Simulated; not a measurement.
We consider rock-salt CaTe, described by PBE (plane waves, PAW).

Settings: plane-wave cutoff 520 eV, 10×10×10 k mesh, Fermi–Dirac smearing 0.01 eV, scalar-relativistic PAW data made under PBE.

Energies at three volumes about the minimum:

```csv
V (Å³/atom),E − E_lowest (meV/atom)
32.009,1.58
32.662,0.00
33.316,1.46
```

**Question.** Fit a parabola by hand: where is the minimum, what lattice constant follows, and what is the bulk modulus?

**Answer.** Slopes: (0.00 − 1.58)/(32.662 − 32.009) = -2.420 and (1.46 − 0.00)/(33.316 − 32.662) = 2.232 meV/Å³. Curvature E″ = 2 × (2.232 − (-2.420))/(33.316 − 32.009) = 7.119 meV/Å⁶. From the middle of the first interval, the slope vanishes at V0 = 32.3355 − (-2.420)/7.119 = 32.675 Å³/atom. B = V0 E″ = 32.675 × 7.119 meV/Å³ × 0.1602 GPa per meV/Å³ = 37.3 GPa. With 8 atoms in the cube, a = (8 × 32.675)^(1/3) = 6.394 Å. The full Birch–Murnaghan fit to all volumes gives V0 = 32.665 Å³/atom and B0 = 37.2 GPa.

Measured, for comparison: bulk modulus 41.8 GPa (temperature not stated, not corrected to a static lattice; as tabulated in Roshan et al. (2021), arXiv:2110.13857); lattice constant a 6.348 Å (room temperature, not corrected to a static lattice; as tabulated in Lucero et al. (2012), arXiv:1111.4515). Computed (rounded) less measured: bulk modulus -11 %.

The program is a first-principles code.
